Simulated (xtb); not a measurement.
xtb input (GFN1-xTB):

```bash
xtb mol.xyz --gfn 1 --sp --chrg -1 --uhf 0
```
mol.xyz:
```
7

C     -0.00530785    -0.03292262    -1.25255471
Si     0.00176161    -0.01626018     0.52594046
H     -0.90647034     0.32687280    -1.75455355
H      0.90272032     0.29878124    -1.76148183
H      0.02469593     1.23745090     1.43148183
H     -1.20807042    -0.70031235     1.12295762
H      1.19430902    -0.73761443     1.11375772
```

Output:

```
-----------------------------------------------------------
     |                   =====================                   |
     |                           x T B                           |
     |                   =====================                   |
     |                         S. Grimme                         |
     |          Mulliken Center for Theoretical Chemistry        |
     |                    University of Bonn                     |
      -----------------------------------------------------------

   xtb is free software: you can redistribute it and/or modify it under
   the terms of the GNU Lesser General Public License as published by
   the Free Software Foundation, either version 3 of the License, or
   (at your option) any later version.

   xtb is distributed in the hope that it will be useful,
   but WITHOUT ANY WARRANTY; without even the implied warranty of
   MERCHANTABILITY or FITNESS FOR A PARTICULAR PURPOSE.  See the
   GNU Lesser General Public License for more details.

   Cite this work as:
   * C. Bannwarth, E. Caldeweyher, S. Ehlert, A. Hansen, P. Pracht,
     J. Seibert, S. Spicher, S. Grimme, WIREs Comput. Mol. Sci., 2020, 11,
     e01493. DOI: 10.1002/wcms.1493

   for GFN2-xTB:
   * C. Bannwarth, S. Ehlert and S. Grimme., J. Chem. Theory Comput., 2019,
     15, 1652-1671. DOI: 10.1021/acs.jctc.8b01176
   for GFN1-xTB:
   * S. Grimme, C. Bannwarth, P. Shushkov, J. Chem. Theory Comput., 2017,
     13, 1989-2009. DOI: 10.1021/acs.jctc.7b00118
   for GFN0-xTB:
   * P. Pracht, E. Caldeweyher, S. Ehlert, S. Grimme, ChemRxiv, 2019, preprint.
     DOI: 10.26434/chemrxiv.8326202.v1
   for GFN-FF:
   * S. Spicher and S. Grimme, Angew. Chem. Int. Ed., 2020, 59, 15665-15673.
     DOI: 10.1002/anie.202004239

   for ALPB and GBSA implicit solvation:
   * S. Ehlert, M. Stahn, S. Spicher, S. Grimme, J. Chem. Theory Comput.,
     2021, 17, 4250-4261. DOI: 10.1021/acs.jctc.1c00471

   for ddCOSMO and CPCM-X implicit solvation:
   * M. Stahn, S. Ehlert, S. Grimme, J. Phys. Chem. A,
     2023, XX, XXXX-XXXX. DOI: 10.1021/acs.jpca.3c04382

   for DFT-D4:
   * E. Caldeweyher, C. Bannwarth and S. Grimme, J. Chem. Phys., 2017,
     147, 034112. DOI: 10.1063/1.4993215
   * E. Caldeweyher, S. Ehlert, A. Hansen, H. Neugebauer, S. Spicher,
     C. Bannwarth and S. Grimme, J. Chem. Phys., 2019, 150, 154122.
     DOI: 10.1063/1.5090222
   * E. Caldeweyher, J.-M. Mewes, S. Ehlert and S. Grimme, Phys. Chem. Chem. Phys.
     2020, 22, 8499-8512. DOI: 10.1039/D0CP00502A

   for sTDA-xTB:
   * S. Grimme and C. Bannwarth, J. Chem. Phys., 2016, 145, 054103.
     DOI: 10.1063/1.4959605

   in the mass-spec context:
   * V. Asgeirsson, C. Bauer and S. Grimme, Chem. Sci., 2017, 8, 4879.
     DOI: 10.1039/c7sc00601b
   * J. Koopman and S. Grimme, ACS Omega 2019, 4, 12, 15120-15133.
     DOI: 10.1021/acsomega.9b02011

   for metadynamics refer to:
   * S. Grimme, J. Chem. Theory Comput., 2019, 155, 2847-2862
     DOI: 10.1021/acs.jctc.9b00143

   for SPH calculations refer to:
   * S. Spicher and S. Grimme, J. Chem. Theory Comput., 2021, 17, 1701-1714
     DOI: 10.1021/acs.jctc.0c01306

   for ONIOM refer to:
   * C. Plett, A. Katbashev, S. Ehlert, S. Grimme, M. Bursch,
     Phys. Chem. Chem. Phys., 2023, 25, 17860-17868. DOI: 10.1039/D3CP02178E

   for DIPRO refer to:
   * J. Kohn, N. Gildemeister, S. Grimme, D. Fazzi, A. Hansen,
     J. Chem. Phys., 2023, just accepted.

   for PTB refer to:
   * S. Grimme, M. Mueller, A. Hansen, J. Chem. Phys., 2023, 158, 124111.
     DOI: 10.1063/5.0137838

   with help from (in alphabetical order)
   P. Atkinson, C. Bannwarth, F. Bohle, G. Brandenburg, E. Caldeweyher
   M. Checinski, S. Dohm, S. Ehlert, S. Ehrlich, I. Gerasimov, C. Hölzer
   A. Katbashev, J. Kohn, J. Koopman, C. Lavigne, S. Lehtola, F. März, M. Müller,
   F. Musil, H. Neugebauer, J. Pisarek, C. Plett, P. Pracht, F. Pultar,
   J. Seibert, P. Shushkov, S. Spicher, M. Stahn, M. Steiner, T. Strunk,
   J. Stückrath, T. Rose, and J. Unsleber

   ID    Z sym.   atoms
    1    6 C      1
    2   14 Si     2
    3    1 H      3-7

           -------------------------------------------------
          |                Calculation Setup                |
           -------------------------------------------------

           -------------------------------------------------
          |                 G F N 1 - x T B                 |
           -------------------------------------------------

        Reference                      10.1021/acs.jctc.7b00118
      * Hamiltonian:
        H0-scaling (s, p, d)           1.850000    2.250000    2.000000
        zeta-weighting                 0.000000
      * Dispersion:
        s8                             2.400000
        a1                             0.630000
        a2                             5.000000
        s9                             0.000000
      * Repulsion:
        kExp                           1.500000
        rExp                           1.000000
      * Coulomb:
        alpha                          2.000000
        third order                    atomic
        anisotropic                    false
      * Halogen bond correction:
        rad-scale                      1.300000
        damping                        0.440000

          ...................................................
          :                      SETUP                      :
          :.................................................:
          :  # basis functions                  24          :
          :  # atomic orbitals                  23          :
          :  # shells                           15          :
          :  # electrons                        14          :
          :  # halogen bonds                     0          :
          :  max. iterations                   250          :
          :  Hamiltonian                  GFN1-xTB          :
          :  restarted?                      false          :
          :  GBSA solvation                  false          :
          :  PC potential                    false          :
          :  electronic temp.          300.0000000     K    :
          :  accuracy                    1.0000000          :
          :  -> integral cutoff          0.2500000E+02      :
          :  -> integral neglect         0.1000000E-07      :
          :  -> SCF convergence          0.1000000E-05 Eh   :
          :  -> wf. convergence          0.2000000E-04 e    :
          :  Broyden damping             0.4000000          :
          :  net charge                         -1          :
          :  unpaired electrons                  0          :
          ...................................................

 iter      E             dE          RMSdq      gap      omega  full diag
   1     -6.9146451 -0.691465E+01  0.758E+00    4.98       0.0  T
   2     -6.9195483 -0.490317E-02  0.459E+00    5.14       1.0  T
   3     -6.9198916 -0.343306E-03  0.286E-01    5.18       1.0  T
   4     -6.9200552 -0.163657E-03  0.763E-02    5.15       1.0  T
   5     -6.9200651 -0.980213E-05  0.423E-02    5.15       1.0  T
   6     -6.9200683 -0.321910E-05  0.645E-03    5.14       5.9  T
   7     -6.9200683 -0.730243E-07  0.140E-03    5.14      27.0  T
   8     -6.9200684 -0.689410E-08  0.307E-04    5.14     123.2  T
   9     -6.9200684 -0.300844E-10  0.133E-04    5.14     283.5  T
  10     -6.9200684 -0.487050E-10  0.104E-05    5.14    3619.4  T

   *** convergence criteria satisfied after 10 iterations ***

         #    Occupation            Energy/Eh            Energy/eV
      -------------------------------------------------------------
         1        2.0000           -0.3974567             -10.8153
         2        2.0000           -0.3530004              -9.6056
         3        2.0000           -0.2885972              -7.8531
         4        2.0000           -0.2622975              -7.1375
         5        2.0000           -0.2571672              -6.9979
         6        2.0000           -0.2361704              -6.4265
         7        2.0000           -0.1478057              -4.0220 (HOMO)
         8                          0.0410921               1.1182 (LUMO)
         9                          0.0453928               1.2352
        10                          0.0771972               2.1006
        11                          0.1280882               3.4855
        12                          0.1401060               3.8125
       ...                                ...                  ...
        23                          1.4284320              38.8696
      -------------------------------------------------------------
                  HL-Gap            0.1888978 Eh            5.1402 eV
             Fermi-level           -0.0533568 Eh           -1.4519 eV

 SCC (total)                   0 d,  0 h,  0 min,  0.008 sec
 SCC setup                      ...        0 min,  0.000 sec (  1.347%)
 Dispersion                     ...        0 min,  0.000 sec (  0.546%)
 classical contributions        ...        0 min,  0.000 sec (  0.253%)
 integral evaluation            ...        0 min,  0.002 sec ( 22.708%)
 iterations                     ...        0 min,  0.002 sec ( 28.434%)
 molecular gradient             ...        0 min,  0.003 sec ( 44.104%)
 printout                       ...        0 min,  0.000 sec (  2.299%)

         :::::::::::::::::::::::::::::::::::::::::::::::::::::
         ::                     SUMMARY                     ::
         :::::::::::::::::::::::::::::::::::::::::::::::::::::
         :: total energy              -6.847288607008 Eh    ::
         :: gradient norm              0.042964867227 Eh/a0 ::
         :: HOMO-LUMO gap              5.140170033461 eV    ::
         ::.................................................::
         :: SCC energy                -6.920068350383 Eh    ::
         :: -> electrostatic           0.107274251877 Eh    ::
         :: repulsion energy           0.074226613742 Eh    ::
         :: dispersion energy         -0.001446870367 Eh    ::
         :: halogen bond corr.         0.000000000000 Eh    ::
         :: add. restraining           0.000000000000 Eh    ::
         :: total charge              -1.000000000000 e     ::
         :::::::::::::::::::::::::::::::::::::::::::::::::::::

           -------------------------------------------------
          |                Property Printout                |
           -------------------------------------------------

    * Orbital Energies and Occupations

         #    Occupation            Energy/Eh            Energy/eV
      -------------------------------------------------------------
         1        2.0000           -0.3974567             -10.8153
         2        2.0000           -0.3530004              -9.6056
         3        2.0000           -0.2885972              -7.8531
         4        2.0000           -0.2622975              -7.1375
         5        2.0000           -0.2571672              -6.9979
         6        2.0000           -0.2361704              -6.4265
         7        2.0000           -0.1478057              -4.0220 (HOMO)
         8                          0.0410921               1.1182 (LUMO)
         9                          0.0453928               1.2352
        10                          0.0771972               2.1006
        11                          0.1280882               3.4855
        12                          0.1401060               3.8125
        13                          0.1461612               3.9772
        14                          0.1479670               4.0264
        15                          0.1624576               4.4207
        16                          0.2013533               5.4791
        17                          0.2115381               5.7562
        18                          0.5606999              15.2574
Note: The following floating-point exceptions are signalling: IEEE_DENORMAL
normal termination of xtb
       ...                                ...                  ...
        23                          1.4284320              38.8696
      -------------------------------------------------------------
                  HL-Gap            0.1888978 Eh            5.1402 eV
             Fermi-level           -0.0533568 Eh           -1.4519 eV

  Mulliken/CM5 charges         n(s)   n(p)   n(d)
     1C    -0.39486 -0.44656   1.014  3.381  0.000
     2Si   -0.26867 -0.54441   1.224  2.375  0.669
     3H    -0.00513  0.04916   1.005  0.000  0.000
     4H    -0.00513  0.04916   1.005  0.000  0.000
     5H    -0.12247 -0.05375   1.122  0.000  0.000
     6H    -0.10187 -0.02681   1.102  0.000  0.000
     7H    -0.10187 -0.02681   1.102  0.000  0.000

Wiberg/Mayer (AO) data.
largest (>0.10) Wiberg bond orders for each atom

 ---------------------------------------------------------------------------
     #   Z sym  total        # sym  WBO       # sym  WBO       # sym  WBO
 ---------------------------------------------------------------------------
     1   6 C    3.706 --     2 Si   1.780     3 H    0.933     4 H    0.933
     2  14 Si   4.755 --     1 C    1.780     6 H    0.956     7 H    0.956
                             5 H    0.936
     3   1 H    1.006 --     1 C    0.933
     4   1 H    1.006 --     1 C    0.933
     5   1 H    0.986 --     2 Si   0.936
     6   1 H    0.989 --     2 Si   0.956
     7   1 H    0.989 --     2 Si   0.956
 ---------------------------------------------------------------------------

Topologies differ in total number of bonds
Writing topology from bond orders to xtbtopo.mol

 dipole moment from electron density (au)
     X       Y       Z
   0.0059   0.3263   0.2097  total (Debye):    0.986

           -------------------------------------------------
          | TOTAL ENERGY               -6.847288607008 Eh   |
          | GRADIENT NORM               0.042964867227 Eh/α |
          | HOMO-LUMO GAP               5.140170033461 eV   |
           -------------------------------------------------

------------------------------------------------------------------------
------------------------------------------------------------------------
 total:
 SCF:
```
